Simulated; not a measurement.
**BSi+ (singlet): correlated methods under varied settings**

What do other methods and options give for BSi+ (singlet) at this geometry, and how long do they take?

Method: the settings change from run to run; program: unnamed code, Gaussian basis.

16 further runs of the same task are left out: 7 that didn't finish, 9 set aside as unsound or not needed.

### 1 The geometry

The geometry is a PBE0/def2-TZVP stationary point (not a proven minimum) of the parent state, kept for this charge and spin.

2 atoms, charge 1, spin multiplicity 1.

Atoms are counted from 1 here; the program's logs count them from 0.

Bond lengths: Si1–B2 1.919 Å.

### 2 CCSD(T) on RHF/x2c-TZVPPall

in.yaml

```yaml
crystal:
  periodic: [false, false, false]
  atoms:
    - {symbol: Si, position_ang: [0.000000, 0.000000, 0.000000]}
    - {symbol: B, position_ang: [0.000000, 0.000000, 1.919159]}
basis:
  gaussian: {orbitals: x2c-TZVPPall}
total_charge: 1
magnetization: {spin_polarized: false}
correlation: {method: ccsd_t, electrons: all, diis_vectors: 4}
```

The run is started by

```bash
> dft run in.yaml --threads 1 --pin off --events-out ev --progress --plain --max-ram 2393MiB
```

What it wrote:

```text
Functional definition: HF
  name "HF"
  cite "Fock, Z. Phys. 61, 126 (1930) doi:10.1007/BF01340294"
  parent pbe
  exchange = exact_x
  correlation = 0
442 factors; integrals over basis functions are off by at most 1.2e-3 eV
mean field evaluation 1: about -8535.8812 eV, gradient 8.4e0 eV
mean field evaluation 2: about -8535.8821 eV, gradient 8.4e0 eV
mean field evaluation 4: about -8536.1489 eV, gradient 1.4e0 eV
mean field evaluation 8: about -8536.2138 eV, gradient 1.2e-1 eV
mean field evaluation 16: about -8536.2605 eV, gradient 1.3e0 eV
mean field evaluation 32: about -8536.2138 eV, gradient 1.2e-1 eV
mean field evaluation 64: about -8536.0096 eV, gradient 2.9e-3 eV
mean field evaluation 96: about -8521.7926 eV, gradient 1.1e1 eV
mean field evaluation 128: about -8536.3055 eV, gradient 1.8e0 eV
mean field evaluation 160: about -8525.2582 eV, gradient 3.7e1 eV
mean field evaluation 192: about -8536.2186 eV, gradient 4.1e-1 eV
mean field evaluation 224: about -8536.2140 eV, gradient 3.9e-4 eV
mean field -8536.36721481 eV, -313.7057089868 hartree, gradient 2.7e-6 eV, S^2 0.000000; 12 other end points of the search recorded, 0 dependent functions left out; unrestricted orbitals would lower it
determinant -8536.36721481 eV, -313.7057089868 hartree, with singles and doubles -8545.96577570 eV, -314.0584495933 hartree
determinant -8536.21398163 eV, -313.7000777714 hartree, with singles and doubles -8546.01197300 eV, -314.0601473130 hartree
determinant -8536.00956836 eV, -313.6925657222 hartree, with singles and doubles -8545.24280634 eV, -314.0318809593 hartree
determinant -8536.36721481 eV, -313.7057089868 hartree, with singles and doubles -8545.92669994 eV, -314.0570135858 hartree
determinant -8536.21398163 eV, -313.7000777714 hartree, with singles and doubles -8545.91800770 eV, -314.0566941517 hartree
mean field evaluation 256: about -8536.2140 eV, gradient 2.3e-6 eV
mean field evaluation 288: about -8538.0972 eV, gradient 1.3e-1 eV
mean field evaluation 320: about -8535.3538 eV, gradient 9.3e0 eV
mean field evaluation 352: about -8536.1800 eV, gradient 7.0e-1 eV
mean field evaluation 384: about -8538.1131 eV, gradient 2.5e-1 eV
mean field evaluation 416: about -8537.6519 eV, gradient 1.2e0 eV
mean field evaluation 448: about -8538.1268 eV, gradient 1.0e-1 eV
unrestricted determinant -8538.12694807 eV, -313.7703779911 hartree, S^2 1.2387
reference -8536.21398163 eV, -313.7000777714 hartree; 9, 9 occupied and 64, 64 virtual orbitals, 442 factors
second order -8.77090514 eV of doubles, -0.00000000 eV of singles
cycle   1  -9.70402652 eV  change   -4.5e-7 eV  update   3.6e-6
perturbative correction -0.43722647 eV, -0.0160677765 hartree
Total energy: -8546.35523462 eV, -314.0727619448 hartree
Relativity: scalar
```

It took 11 s on 1 thread of Arm Neoverse V1, shared host.

From the report: correlation -10.1413 eV; T1 0.025; largest double amplitude 0.15.

### 3 CISD/STO-3G

in.yaml

```yaml
crystal:
  periodic: [false, false, false]
  atoms:
    - {symbol: Si, position_ang: [0.000000, 0.000000, 0.000000]}
    - {symbol: B, position_ang: [0.000000, 0.000000, 1.919159]}
basis:
  gaussian: {orbitals: STO-3G}
total_charge: 1
correlation: {active_space: {ras: {orbitals: [9, 0, 5], electrons: 18, max_holes: 2, max_particles: 2}, fixed_orbitals: true}}
```

The command is unchanged.

What it wrote:

```text
Functional definition: HF
  name "HF"
  cite "Fock, Z. Phys. 61, 126 (1930) doi:10.1007/BF01340294"
  parent pbe
  exchange = exact_x
  correlation = 0
155 factors; integrals over basis functions are off by at most 4.3e-5 eV
mean field evaluation 1: about -8421.4632 eV, gradient 6.0e0 eV
mean field evaluation 2: about -8421.4656 eV, gradient 6.0e0 eV
mean field evaluation 4: about -8421.6481 eV, gradient 7.3e-2 eV
mean field evaluation 8: about -8421.6481 eV, gradient 3.0e-6 eV
mean field evaluation 16: about -8421.6635 eV, gradient 2.1e-6 eV
mean field evaluation 32: about -8411.6074 eV, gradient 3.2e-6 eV
mean field evaluation 64: about -8421.6647 eV, gradient 1.4e-1 eV
mean field evaluation 96: about -8421.1355 eV, gradient 1.3e-5 eV
mean field -8421.66347870 eV, -309.4904244337 hartree, gradient 4.8e-6 eV, S^2 0.000000; 13 other end points of the search recorded, 0 dependent functions left out
reference -8421.66347870 eV, -309.4904244337 hartree; 9, 9 occupied and 5, 5 virtual orbitals, 155 factors
state -8424.28187196 eV, -309.5866486111 hartree
Total energy: -8424.28187196 eV, -309.5866486111 hartree
```

Run time: 0.36 s. Hardware: 1 thread of Arm Neoverse V1, shared host.

From the report: 1,410 determinants.

### 4 BCCD on UHF/cc-pVTZ-DK

in.yaml

```yaml
crystal:
  periodic: [false, false, false]
  atoms:
    - {symbol: Si, position_ang: [0.000000, 0.000000, 0.000000]}
    - {symbol: B, position_ang: [0.000000, 0.000000, 1.919159]}
basis:
  gaussian: {orbitals: cc-pVTZ-DK, fitting: {mean_field: def2-universal-jkfit}}
total_charge: 1
magnetization: {spin_polarized: true, initial_magnetization: 0}
correlation: {method: bccd, electrons: outside_noble_gas}
output: {forces: true}
```

The command is unchanged.

What it wrote:

```text
Functional definition: HF
  name "HF"
  cite "Fock, Z. Phys. 61, 126 (1930) doi:10.1007/BF01340294"
  parent pbe
  exchange = exact_x
  correlation = 0
203 factors; integrals over basis functions are off by at most 2.6e-1 eV
mean field evaluation 1: about -8536.0074 eV, gradient 5.0e0 eV
mean field evaluation 2: about -8536.2038 eV, gradient 1.6e0 eV
mean field evaluation 4: about -8536.2808 eV, gradient 6.4e-1 eV
mean field evaluation 8: about -8536.3115 eV, gradient 1.3e-6 eV
mean field evaluation 16: about -8537.9695 eV, gradient 1.5e0 eV
mean field evaluation 32: about -8537.6899 eV, gradient 1.3e0 eV
mean field evaluation 64: about -8537.0964 eV, gradient 2.2e-4 eV
mean field evaluation 96: about -8536.3115 eV, gradient 1.4e-2 eV
mean field evaluation 128: about -8537.0961 eV, gradient 1.2e-1 eV
mean field evaluation 160: about -8538.2074 eV, gradient 1.6e-1 eV
mean field evaluation 192: about -8537.5737 eV, gradient 1.9e0 eV
mean field evaluation 224: about -8538.1853 eV, gradient 2.5e-3 eV
mean field evaluation 256: about -8536.3120 eV, gradient 9.8e-2 eV
mean field evaluation 288: about -8537.4950 eV, gradient 1.9e0 eV
mean field evaluation 320: about -8537.7115 eV, gradient 2.2e-4 eV
mean field evaluation 352: about -8536.5326 eV, gradient 3.6e-3 eV
mean field evaluation 384: about -8536.4280 eV, gradient 2.1e-1 eV
mean field evaluation 416: about -8538.0759 eV, gradient 1.7e0 eV
mean field evaluation 448: about -8536.4347 eV, gradient 2.8e0 eV
mean field evaluation 480: about -8538.1853 eV, gradient 1.1e-2 eV
mean field evaluation 512: about -8535.8909 eV, gradient 3.4e-2 eV
mean field evaluation 544: about -8533.0436 eV, gradient 2.3e-3 eV
mean field evaluation 576: about -8533.1630 eV, gradient 2.4e-3 eV
mean field evaluation 608: about -8533.6527 eV, gradient 6.5e-3 eV
mean field evaluation 640: about -8536.3115 eV, gradient 1.3e-6 eV
mean field evaluation 672: about -8537.3369 eV, gradient 6.2e-2 eV
mean field evaluation 704: about -8531.4950 eV, gradient 1.5e1 eV
mean field evaluation 736: about -8538.1659 eV, gradient 7.0e-1 eV
mean field evaluation 768: about -8537.7115 eV, gradient 7.1e-3 eV
mean field evaluation 800: about -8537.8776 eV, gradient 2.7e0 eV
mean field evaluation 832: about -8535.4967 eV, gradient 7.7e0 eV
mean field evaluation 864: about -8538.1820 eV, gradient 2.8e-1 eV
mean field evaluation 896: about -8535.8909 eV, gradient 1.3e-3 eV
mean field evaluation 928: about -8536.0980 eV, gradient 3.5e-3 eV
mean field evaluation 960: about -8536.4571 eV, gradient 9.7e-2 eV
mean field evaluation 992: about -8528.0835 eV, gradient 6.6e0 eV
mean field evaluation 1024: about -8537.6805 eV, gradient 1.9e0 eV
mean field evaluation 1056: about -8538.1548 eV, gradient 9.5e-1 eV
mean field evaluation 1088: about -8538.1853 eV, gradient 3.2e-4 eV
mean field evaluation 1120: about -8536.0947 eV, gradient 3.6e-1 eV
mean field evaluation 1152: about -8536.4177 eV, gradient 1.6e-1 eV
mean field evaluation 1184: about -8536.4193 eV, gradient 9.5e-2 eV
mean field -8538.21204239 eV, -313.7735051498 hartree, gradient 2.3e-6 eV, S^2 1.240695; 33 other end points of the search recorded, 0 dependent functions left out
determinant -8538.21204239 eV, -313.7735051498 hartree, with singles and doubles -8541.89857184 eV, -313.9089826084 hartree
determinant -8538.18526387 eV, -313.7725210573 hartree, with singles and doubles -8541.93484466 eV, -313.9103156100 hartree
determinant -8538.03029850 eV, -313.7668261851 hartree, with singles and doubles -8541.79749412 eV, -313.9052680707 hartree
determinant -8537.71152161 eV, -313.7551113506 hartree, with singles and doubles -8541.61237295 eV, -313.8984649932 hartree
determinant -8537.33846602 eV, -313.7414018104 hartree, with singles and doubles -8541.86597780 eV, -313.9077847993 hartree
determinant -8537.09644036 eV, -313.7325075314 hartree, with singles and doubles -8541.13330474 eV, -313.8808595610 hartree
determinant -8537.09497855 eV, -313.7324538108 hartree, with singles and doubles -8541.15566008 eV, -313.8816811046 hartree
determinant -8536.31152025 eV, -313.7036622495 hartree, with singles and doubles -8541.43581052 eV, -313.8919764434 hartree
determinant -8536.27113302 eV, -313.7021780461 hartree, with singles and doubles -8540.23084814 eV, -313.8476948926 hartree
determinant -8536.09803396 eV, -313.6958167731 hartree, with singles and doubles -8540.65953160 eV, -313.8634487194 hartree
determinant -8535.89091676 eV, -313.6882053563 hartree, with singles and doubles -8539.67025722 eV, -313.8270935566 hartree
determinant -8538.21204239 eV, -313.7735051498 hartree, with singles and doubles -8541.86371961 eV, -313.9077018126 hartree
determinant -8538.18526387 eV, -313.7725210573 hartree, with singles and doubles -8541.87570649 eV, -313.9081423222 hartree
determinant -8538.03029850 eV, -313.7668261851 hartree, with singles and doubles -8541.74381503 eV, -313.9032954004 hartree
determinant -8537.71152161 eV, -313.7551113506 hartree, with singles and doubles -8541.65552512 eV, -313.9000508061 hartree
determinant -8537.33846602 eV, -313.7414018104 hartree, with singles and doubles -8541.77307957 eV, -313.9043708525 hartree
determinant -8536.31152025 eV, -313.7036622495 hartree, with singles and doubles -8541.33337939 eV, -313.8882121690 hartree
6 core orbitals not correlated: weight in the atoms' cores, before any rotation towards them, 1.000 or more for the frozen orbitals, at most 0.000 for the correlated occupied ones
reference -8538.18526387 eV, -313.7725210573 hartree; 3, 3 occupied and 55, 55 virtual orbitals, 203 factors
second order -2.74604944 eV of doubles, -0.00000000 eV of singles
cycle   1  -3.68720854 eV  change    3.2e-3 eV  update   6.8e-3
cycle   2  -3.68470858 eV  change    2.5e-3 eV  update   1.7e-3
cycle   3  -3.68397171 eV  change    7.4e-4 eV  update   1.1e-3
cycle   4  -3.68428632 eV  change   -3.1e-4 eV  update   7.6e-4
cycle   5  -3.68496379 eV  change   -6.8e-4 eV  update   5.4e-4
cycle   6  -3.68538769 eV  change   -4.2e-4 eV  update   3.8e-4
cycle   7  -3.68597315 eV  change   -5.9e-4 eV  update   2.6e-4
cycle   8  -3.68623329 eV  change   -2.6e-4 eV  update   1.2e-4
cycle   9  -3.68625418 eV  change   -2.1e-5 eV  update   4.2e-5
cycle  10  -3.68624981 eV  change    4.4e-6 eV  update   1.8e-5
cycle  11  -3.68624540 eV  change    4.4e-6 eV  update   8.3e-6
cycle  12  -3.68624334 eV  change    2.1e-6 eV  update   4.0e-6
cycle  13  -3.68624261 eV  change    7.3e-7 eV  update   1.9e-6
cycle  14  -3.68624203 eV  change    5.8e-7 eV  update   1.1e-6
cycle  15  -3.68624191 eV  change    1.3e-7 eV  update   9.2e-7
cycle  16  -3.68624177 eV  change    1.4e-7 eV  update   8.6e-7
cycle   1  -3.68624175 eV  update   8.1e-7
cycle   2  -3.68624180 eV  change   -5.1e-8 eV  update   7.9e-7
cycle   3  -3.68624173 eV  change    7.9e-8 eV  update   7.6e-7
cycle   4  -3.68624157 eV  change    1.5e-7 eV  update   6.5e-7
WARN: the results are in doubt because among natural orbitals full CI differs from the method by +0.441 eV
the calculation of the forces begins
Total energy: -8541.87150544 eV, -313.9079879364 hartree
Relativity: scalar
Atom 0 at     0.000000     0.000000     0.000000 Å, force     0.000000    -0.000000    -2.643000 eV/Å
Atom 1 at     0.000000     0.000000     1.919159 Å, force    -0.000000     0.000000     2.643000 eV/Å
Dipole moment:    -0.000142    -0.000002     0.173861 e Å
In doubt: among natural orbitals full CI differs from the method by +0.441 eV
```

Run time: 23 s. Hardware: 1 thread of Arm Neoverse V1, shared host; peak memory 0.29 GiB.

From the report: ⟨S²⟩ of the determinant 1.037 (pure singlet: 0.00); correlation -3.6862 eV; largest double amplitude 0.12. The determinant is far from a pure spin state, so its energy mixes those of several spin states (harmless only where they are near-degenerate, as at dissociation). The program marks this result as in doubt; its last lines say why.

### 5 NEVPT4(SD)(6,7)/cc-pVDZ

in.yaml

```yaml
crystal:
  periodic: [false, false, false]
  atoms:
    - {symbol: Si, position_ang: [0.000000, 0.000000, 0.000000]}
    - {symbol: B, position_ang: [0.000000, 0.000000, 1.919159]}
basis:
  gaussian: {orbitals: cc-pVDZ}
total_charge: 1
correlation: {method: fic_nevpt4_sd, electrons: valence, active_space: {window: {electrons: 6, orbitals: 7}}}
```

Same command.

What it wrote:

```text
Functional definition: HF
  name "HF"
  cite "Fock, Z. Phys. 61, 126 (1930) doi:10.1007/BF01340294"
  parent pbe
  exchange = exact_x
  correlation = 0
318 factors; integrals over basis functions are off by at most 1.1e-3 eV
mean field evaluation 1: about -8519.1491 eV, gradient 5.0e0 eV
mean field evaluation 2: about -8519.1516 eV, gradient 5.0e0 eV
mean field evaluation 4: about -8519.3446 eV, gradient 1.2e0 eV
mean field evaluation 8: about -8519.3932 eV, gradient 5.0e-2 eV
mean field evaluation 16: about -8519.5464 eV, gradient 1.1e-1 eV
mean field evaluation 32: about -8518.5558 eV, gradient 1.1e1 eV
mean field evaluation 64: about -8519.5364 eV, gradient 6.5e-1 eV
mean field evaluation 96: about -8519.3933 eV, gradient 9.0e-3 eV
mean field -8519.54535700 eV, -313.0875171145 hartree, gradient 2.3e-6 eV, S^2 0.000000; 12 other end points of the search recorded, 0 dependent functions left out; unrestricted orbitals would lower it
reference -8519.39327612 eV, -313.0819282454 hartree; 9, 9 occupied and 23, 23 virtual orbitals, 318 factors
state -8522.27886784 eV, -313.1879717850 hartree
state -8522.27886784 eV, -313.1879717850 hartree; corrected -8524.15701087 eV, -313.2569922682 hartree
state -8522.22760918 eV, -313.1860880641 hartree
state -8522.22760918 eV, -313.1860880641 hartree; corrected -8524.39512969 eV, -313.2657429734 hartree
state -8522.22760918 eV, -313.1860880641 hartree; corrected -8524.39512969 eV, -313.2657429734 hartree
WARN: the results are in doubt because another end's mean lies 0.051 eV lower, and its corrected mean 0.238 eV higher
Total energy: -8524.39512969 eV, -313.2657429734 hartree
In doubt: another end's mean lies 0.051 eV lower, and its corrected mean 0.238 eV higher
```

Run time: 6 s. Hardware: 1 thread of Arm Neoverse V1, shared host.

From the report: 296 determinants; active occupations 1.98, 1.82, 0.95, 0.95, 0.15, 0.08, 0.08. The program marks this result as in doubt; its last lines say why.

(Part 1 of 2 ends here.)
